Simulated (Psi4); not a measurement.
# COF2 (carbonyl fluoride): B3LYP/aug-cc-pVDZ

Aim: the vertical singlet–triplet gap of COF2 (carbonyl fluoride) at B3LYP/aug-cc-pVDZ, from 2 runs. 

Program for the calculation: Psi4 1.11.

1 further run of the same task is left out (it didn't finish).

**Measured values to compare with.**

NIST CCCBDB quotes, for the gas: dipole moment 0.95 D.

The runs below are set against these values where they give the same quantity.

### Step 1. Starting point

COF2 has 4 atoms, charge 0, and is taken as a singlet. As SMILES, `O=C(F)F`. The coordinates come from a PBE0-D4/def2-TZVP relaxation.

Bond lengths: O1–C2 1.169 Å, C2–F3 1.309 Å, C2–F4 1.309 Å. Angles: O1–C2–F3 126.1°, O1–C2–F4 126.1°, F3–C2–F4 107.8°.

### Step 2. Energy and gradient at B3LYP/aug-cc-pVDZ

Input file input.json:

```json
{
  "schema_name": "qcschema_input",
  "schema_version": 1,
  "molecule": {
    "schema_name": "qcschema_molecule",
    "schema_version": 2,
    "symbols": ["O", "C", "F", "F"],
    "geometry": [-2.34828707, -0.29744289, 0.29084775, -0.17353355, -0.02197751, 0.02148619, 1.59774454, -1.5621799, 0.80250999, 0.92405718, 1.8816003, -1.11486282],
    "molecular_charge": 0,
    "molecular_multiplicity": 1,
    "fix_symmetry": "c1",
    "fix_com": true,
    "fix_orientation": true
  },
  "driver": "gradient",
  "model": {
    "method": "b3lyp",
    "basis": "aug-cc-pVDZ"
  },
  "keywords": {
    "puream": true,
    "e_convergence": 1e-09,
    "d_convergence": 1e-08,
    "scf_type": "pk",
    "dft_radial_points": 99,
    "dft_spherical_points": 590,
    "scf_properties": ["MAYER_INDICES", "DIPOLE", "MULLIKEN_CHARGES"]
  }
}
```

Command:

```bash
psi4 --qcschema input.json -n 1 --memory 1600MB
```

stdout:

```text
[...]
  Running in c1 symmetry.
[...]
  Nuclear repulsion =  120.136422958684221
[...]
  Multiplicity = 1
[...]
  Nalpha       = 16
  Nbeta        = 16
[...]
    Number of basis functions: 92
[...]
   @RKS iter   1:  -312.88815195875725   -1.00277e-01   7.56493e-03 ADIIS/DIIS
[...]
   @RKS iter  11:  -313.05862177205756   -3.41061e-13   7.34602e-09 DIIS
[...]
    Orbital Energies [Eh]
    ---------------------
    Doubly Occupied:
       1A    -24.795589     2A    -24.795587     3A    -19.208692
       4A    -10.461503     5A     -1.361216     6A     -1.288803
       7A     -1.134501     8A     -0.714150     9A     -0.644867
      10A     -0.595674    11A     -0.564585    12A     -0.497697
      13A     -0.491833    14A     -0.476984    15A     -0.417114
      16A     -0.371965
[...]
  @RKS Final Energy:  -313.05862177205756
   => Energetics <=
    Nuclear Repulsion Energy =            120.1364229586842214
    One-Electron Energy =                -670.5046693140220668
    Two-Electron Energy =                 265.5238459653125460
    DFT Exchange-Correlation Energy =     -28.2142213820322603
    Empirical Dispersion Energy =           0.0000000000000000
    VV10 Nonlocal Energy =                  0.0000000000000000
    Total Energy =                       -313.0586217720575632
[...]
 Multipole Moments:
 ------------------------------------------------------------------------------------
     Multipole            Electronic (a.u.)      Nuclear  (a.u.)        Total (a.u.)
 ------------------------------------------------------------------------------------
 L = 1.  Multiply by 2.5417464519 to convert [e a0] to [Debye]
 Dipole X            :         -2.4471908            2.8687176            0.4215269
 Dipole Y            :         -0.3099749            0.3633754            0.0534005
 Dipole Z            :          0.3032620           -0.3554763           -0.0522144
 Magnitude           :                                                    0.4280921
[...]
  Mulliken Charges: (a.u.)
   Center  Symbol    Alpha    Beta     Spin     Total
       1     O     4.13615  4.13615  0.00000 -0.27230
       2     C     2.56221  2.56221  0.00000  0.87558
       3     F     4.65082  4.65082  0.00000 -0.30164
       4     F     4.65082  4.65082  0.00000 -0.30164
   Total alpha = 16.00000, Total beta = 16.00000, Total charge =  0.00000
  Mayer Bond Indices:
[...]
  -Total Gradient:
     Atom            X                  Y                   Z
    ------   -----------------  -----------------  -----------------
       1        0.021683371126     0.002746474826    -0.002685566247
       2       -0.000985702953    -0.000122522449     0.000120601395
       3       -0.012845885572     0.011458724578    -0.005827846712
       4       -0.007851294964    -0.014082627442     0.008392758340
[...]
```

The result, in JSON:

```text
{
 "driver": "gradient",
 "model": {
  "method": "b3lyp",
  "basis": "aug-cc-pVDZ"
 },
 "success": true,
 "return_result": [0.021683371126124618, 0.002746474826453932, -0.0026855662473367625, -0.0009857029531405992, -0.0001225224485181739, 0.00012060139509450368, -0.012845885572028481, 0.011458724577949414, -0.005827846711595308, -0.007851294964050737, -0.014082627442180112, 0.008392758339591438],
 "properties": {
  "calcinfo_nbasis": 92,
  "calcinfo_nmo": 92,
  "calcinfo_nalpha": 16,
  "calcinfo_nbeta": 16,
  "calcinfo_natom": 4,
  "nuclear_repulsion_energy": 120.13642295868422,
  "return_energy": -313.05862177205756,
  "return_gradient": [0.021683371126124618, 0.002746474826453932, -0.0026855662473367625, -0.0009857029531405992, -0.0001225224485181739, 0.00012060139509450368, -0.012845885572028481, 0.011458724577949414, -0.005827846711595308, -0.007851294964050737, -0.014082627442180112, 0.008392758339591438],
  "scf_one_electron_energy": -670.5046693140221,
  "scf_two_electron_energy": 265.52384596531255,
  "scf_xc_energy": -28.21422138203226,
  "scf_dipole_moment": [0.4215268526947562, 0.05340049356184018, -0.05221435565303034],
  "scf_total_energy": -313.05862177205756,
  "scf_total_gradient": [0.021683371126124618, 0.002746474826453932, -0.0026855662473367625, -0.0009857029531405992, -0.0001225224485181739, 0.00012060139509450368, -0.012845885572028481, 0.011458724577949414, -0.005827846711595308, -0.007851294964050737, -0.014082627442180112, 0.008392758339591438],
  "scf_iterations": 11
 }
}
```

It took 14 s on 1 thread of Intel Xeon 6975P-C (Granite Rapids), shared host; peak memory 0.95 GiB.

### Step 3. The triplet, same level

Input file cf2o.xyz:

```xyz
4
CF2O
O     -1.242660    -0.157400     0.153910
C     -0.091830    -0.011630     0.011370
F      0.845490    -0.826670     0.424670
F      0.488990     0.995700    -0.589960
```

Input file job.py:

```python
import psi4

psi4.set_memory('1600 MB')
psi4.set_num_threads(1)
psi4.set_output_file('run.log', False)

with open('cf2o.xyz') as f:
    atoms = ''.join(f.readlines()[2:])
geom = psi4.geometry('0 3\n' + atoms + 'symmetry c1')

psi4.set_options({
    'basis': 'aug-cc-pVDZ',
    'reference': 'uks',
    'puream': True,
    'e_convergence': 1e-09,
    'd_convergence': 1e-08,
    'scf_type': 'pk',
    'dft_radial_points': 99,
    'dft_spherical_points': 590,
    'maxiter': 100,
})

energy_value, wavefunction = psi4.gradient("b3lyp", return_wfn=True)
psi4.oeprop(wavefunction, "MULLIKEN_CHARGES", "WIBERG_LOWDIN_INDICES", "DIPOLE")
print('gradient / Eh bohr^-1')
print(energy_value.np.round(6))
print(f'energy = {wavefunction.energy():.10f} Eh')
```

Command:

```bash
python job.py
```

run.log:

```text
[...]
  Running in c1 symmetry.
[...]
  Nuclear repulsion =  120.136422940772235
[...]
  Multiplicity = 3
[...]
  Nalpha       = 17
  Nbeta        = 15
[...]
    Number of basis functions: 92
[...]
   @UKS iter   1:  -312.65773465834491    1.30141e-01   6.02832e-03 ADIIS/DIIS
[...]
   @UKS iter  14:  -312.81421342993644   -6.25278e-13   1.44274e-09 DIIS
[...]
   @S^2 Observed:                2.005651538E+00
[...]
  @UKS Final Energy:  -312.81421342993644
   => Energetics <=
    Nuclear Repulsion Energy =            120.1364229407722348
    One-Electron Energy =                -670.4798005461086632
    Two-Electron Energy =                 265.7852344733970540
    DFT Exchange-Correlation Energy =     -28.2560702979970770
    Empirical Dispersion Energy =           0.0000000000000000
    VV10 Nonlocal Energy =                  0.0000000000000000
    Total Energy =                       -312.8142134299364443
[...]
  -Total Gradient:
     Atom            X                  Y                   Z
    ------   -----------------  -----------------  -----------------
       1        0.273249298249     0.034611119323    -0.033844449440
       2       -0.261971651007    -0.033179600729     0.032446267586
       3       -0.014603623870     0.045120465646    -0.024820966630
       4        0.003327167687    -0.046551845722     0.026219008181
[...]
 Multipole Moments:
 ------------------------------------------------------------------------------------
     Multipole            Electronic (a.u.)      Nuclear  (a.u.)        Total (a.u.)
 ------------------------------------------------------------------------------------
 L = 1.  Multiply by 2.5417464519 to convert [e a0] to [Debye]
 Dipole X            :          0.9658926           -1.1401014           -0.1742088
 Dipole Y            :          0.1223491           -0.1444089           -0.0220598
 Dipole Z            :         -0.1196349            0.1412094            0.0215745
 Magnitude           :                                                    0.1769203
[...]
  Mulliken Charges: (a.u.)
   Center  Symbol    Alpha    Beta     Spin     Total
       1     O     4.56334  3.53488  1.02847 -0.09822
       2     C     3.02344  2.24712  0.77632  0.72945
       3     F     4.70661  4.60900  0.09761 -0.31561
       4     F     4.70661  4.60900  0.09761 -0.31561
   Total alpha = 17.00000, Total beta = 15.00000, Total charge =  0.00000
  Wiberg Bond Indices using Orthogonal Lowdin Orbitals:
  Total Bond Index:
  Irrep: 1 Size: 4 x 4
[...]
```

On the terminal:

```text
gradient / Eh bohr^-1
[[ 0.273249  0.034611 -0.033844]
 [-0.261972 -0.03318   0.032446]
 [-0.014604  0.04512  -0.024821]
 [ 0.003327 -0.046552  0.026219]]
energy = -312.8142134299 Eh
```

Wall time 20 s (1 thread of Intel Xeon 6975P-C (Granite Rapids), shared host); peak memory 0.94 GiB.

### Step 4. Summary of results

At B3LYP/aug-cc-pVDZ:

| quantity | value |
| --- | --- |
| singlet: total energy | -313.05862 Eh |
| singlet: dipole moment | 1.09 D |
| singlet: HOMO energy | -10.12 eV |
| singlet: LUMO energy | -0.89 eV |
| singlet: HOMO–LUMO gap | 9.23 eV |
| singlet: largest force on an atom | 1.132 eV/Å |
| triplet: total energy | -312.81421 Eh |
| triplet: dipole moment | 0.45 D |
| triplet: HOMO energy (highest over α and β) | -3.43 eV |
| triplet: ⟨S²⟩ | 2.006 |
| triplet: largest force on an atom | 14.270 eV/Å |
| vertical energy of the triplet above the singlet | 6.651 eV |

What this shows: At this shape the triplet lies 6.65 eV (153 kcal/mol) above the singlet. The largest force (singlet) is 1.13 eV/Å: the shape isn't a stationary point for this species at this level. At B3LYP/aug-cc-pVDZ: The measured dipole moment is 0.95 D (NIST CCCBDB); the computed value is 0.14 D (15 %) too high.
